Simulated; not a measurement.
# CaSe: computed property card

CaSe:
```
CELL_PARAMETERS angstrom
      0.00000     2.89544     2.89544
      2.89544     0.00000     2.89544
      2.89544     2.89544     0.00000
ATOMIC_POSITIONS crystal
  Ca 0.00000 0.00000 0.00000
  Se 0.50000 0.50000 0.50000
```

Space group Fm-3m (No. 225), rock salt; conventional cell a = b = c = 5.7909 Å, α = β = γ = 90.00°.

Method: DFT-LDA with PAW potentials. Structure relaxed to zero pressure with the same functional. Other levels are named where they apply.

### Cell and energy

- Volume per atom: 24.27 Å³
- Density: 4.07 g/cm³
- Formation energy from the elements (no fitted shifts): -2115 meV/atom

### Electronic structure

Band gap: 1.71 eV (indirect)
Valence-band maximum: at Γ
Conduction-band minimum: at X (3 equivalent valleys)
Smallest direct gap on the standard path: 2.72 eV
Electron effective mass: 0.26, 0.26, 1.4 mₑ (principal values)
Hole effective mass, band 1 of 3 at the edge: 0.85 along [100], 0.85 along [110], 0.64 along [111] (mₑ)
Hole effective mass, band 2 of 3 at the edge: 0.85 along [100], 0.57 along [110], 0.64 along [111] (mₑ)
Hole effective mass, band 3 of 3 at the edge: 0.16 along [100], 0.18 along [110], 0.19 along [111] (mₑ)

### Mechanics

* **Bulk modulus (Birch–Murnaghan fit)**: 57.3 GPa
* **Pressure derivative B′**: 4.1
* **Elastic constants (relaxed ions, GPa)**: C11 = 133, C12 = 19.5, C44 = 28.7
* **Mechanical stability**: stable (all eigenvalues of C positive)
* **Hill bulk and shear moduli**: 57.3 and 37.9 GPa
* **Young's modulus**: 93.1 GPa
* **Poisson's ratio**: 0.23
* **Debye temperature from the elastic constants**: 347 K

### Dielectric response

* **Electronic dielectric constant ε∞ (DFPT)**: 6.02
* **Static dielectric constant ε0 (ions relaxed, cell fixed)**: 11.8
* **Born charges (a third of the trace)**: Ca +2.35, Se -2.35 e

### Phonons

Highest zone-centre frequency (without LO–TO term): 192 cm^-1
Zone-centre stability: no imaginary mode at Γ
Dynamical stability on the path: stable (no imaginary branch)
Zero-point energy: 29.2 meV/atom
Vibrational entropy at 300 K: 34.2 J/(K·mol of atoms)

Measured values beside these (the calculation is for a static lattice, so differences also hold thermal and zero-point effects unless the basis says static lattice):

| quantity | measured | LDA | basis and source |
|---|---|---|---|
| gap (eV) | 3.85 | 1.71 (no spin–orbit coupling) | indirect; temperature not stated; as given in arXiv:2211.14644 |
| a (Å) | 5.916 | 5.791 | room temperature; as given in M J Lucero, T M Henderson, G E Scuseria, Journal of Physics Condensed Matter (2012), arXiv:1111.4515 |
| B₀ (GPa) | 51.0 | 57.3 | temperature not stated; as given in S. C. Rakesh Roshan, N. Yedukondalu, Rajmohan Muthaiah et al., ACS Applied Energy Materials (2021), arXiv:2110.13857 |
| ω_TO (cm⁻¹) | 168 | 192 | temperature not stated; as given in S. C. Rakesh Roshan, N. Yedukondalu, Rajmohan Muthaiah et al., ACS Applied Energy Materials (2021), arXiv:2110.13857 |
| ΔH_f (eV/atom) | -1.91 | -2.11 | room temperature; 298 K; as given in Amanda Wang, Ryan Kingsbury, Matthew McDermott et al., Scientific Reports (2021), doi:10.1038/s41598-021-94550-5 |

The cell was relaxed with LDA under the symmetry of its start. The references are the lowest solids computed at this level, not always the standard phases. Scalar-relativistic: spin–orbit coupling is off unless named, which matters more the heavier the elements.

Potentials: the later of the program's two PAW sets.
